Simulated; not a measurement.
# Data sheet: Re (DFT)

Re:
```
Re
1.0
    2.75099     0.00000     0.00000
   -1.37549     2.38242     0.00000
    0.00000     0.00000     4.44162
Re
2
Cartesian
  0.00000   1.58828   3.33122
  1.37549   0.79414   1.11041
```

Space group P6_3/mmc (No. 194), hcp (Mg type); conventional cell a = b = 2.751 Å, c = 4.442 Å, α = β = 90.00°, γ = 120.00°.

Method: PBEsol in a plane-wave PAW code. The cell and atoms are relaxed at this level. Other levels are named where they apply.

Cell and energy:

| Item | Value |
|---|---|
| Volume per atom | 14.56 Å³ |
| Density | 21.24 g/cm³ |

Electronic structure:

| Item | Value |
|---|---|
| Electronic character | metallic (no gap) |
| Density of states at the Fermi level | 0.75 states/eV per atom (mean over ±0.08 eV) |

Measured values beside these (the calculation is for a static lattice, so differences also hold thermal and zero-point effects unless the basis says static lattice):

| quantity | measured | PBEsol | basis and source |
|---|---|---|---|
| V (Å³/atom) | 14.62 | 14.56 | static lattice; 0 K; as given in K. Lejaeghere, V. Van Speybroeck, G. Van Oost et al., Critical reviews in solid state and materials sciences (2013), arXiv:1204.2733 |

The PBEsol relaxation kept the symmetry of its start. The run is not spin-polarised. Axis ratios of metals converge slowly with the k-mesh, so a and c are less sure than the volume. Scalar-relativistic: spin–orbit coupling is off unless named, which matters more the heavier the elements.

Potentials: the later of the program's two PAW sets.
